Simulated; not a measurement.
## RbAu, first-principles data

RbAu:
```
RbAu
1.0
    4.09622     0.00000     0.00000
    0.00000     4.09622     0.00000
    0.00000     0.00000     4.09622
Rb Au
1 1
Direct
  0.50000   0.50000   0.50000
  0.00000   0.00000   0.00000
```

Space group Pm-3m (No. 221), CsCl type; conventional cell a = 4.0962 Å, b = 4.0962 Å, c = 4.0962 Å, α = 90.00°, β = 90.00°, γ = 90.00°.

Method: the unnamed program at the r²SCAN level (PAW). The cell and atoms are relaxed at this level. Other levels are named where they apply.

**Cell and energy**

- Volume per atom = 34.37 Å³
- Density = 6.82 g/cm³
- Formation energy from the elements (no fitted shifts) = -0.30 eV/atom

**Electronic structure**

- Band gap: 0.53 eV (indirect)
- Valence-band maximum: at R
- Conduction-band minimum: at X (3 equivalent valleys)
- Smallest direct gap on the standard path: 1.91 eV
- Electron effective mass: 0.13, 0.50, 0.50 mₑ (principal values)
- Electron effective mass with spin–orbit coupling: 0.13, 0.50, 0.50 mₑ (principal values)
- Weight of the conduction-edge state by species (Voronoi cells): Au 55 %, Rb 45 %
- Hole effective mass: 0.18 mₑ (isotropic)
- Hole effective mass with spin–orbit coupling: 0.18 mₑ (isotropic)
- Weight of the valence-edge state by species (Voronoi cells): Au 94 %, Rb 6 %
- HSE06 gap on the r²SCAN cell: 0.30 eV
- Gap with spin–orbit coupling: 0.49 eV
- Z2 indices of the occupied bands with spin–orbit coupling: 0;(000)

**Mechanics**

- Bulk modulus (Birch–Murnaghan fit) = 16.0 GPa
- Pressure derivative B′ = 5.0

**Charges**

* **Bader charges**: Rb +0.78, Au -0.78 e

Measured values beside these (the calculation is for a static lattice, so differences also hold thermal and zero-point effects unless the basis says static lattice):

| quantity | measured | r²SCAN | basis and source |
|---|---|---|---|
| gap (eV) | 2.50 | 0.53 (0.49 with spin–orbit coupling); HSE06 0.30 | room temperature; as given in M. J. van Setten, M. Giantomassi, X. Gonze et al., Physical review. B. (2017), arXiv:1709.07349 |

The workflow started from a Materials Project entry (that database holds measured and hypothetical structures alike); the Crystallography Open Database files this formula in space group No. 221, but the cells were not matched. Its standing as an ambient phase is unchecked. The r²SCAN relaxation kept the symmetry of its start; its stability against distortions is not shown here. The references are the lowest solids computed at this level, not always the standard phases. Spin–orbit coupling is left out wherever it is not named.

Potentials: the later of the program's two PAW sets.
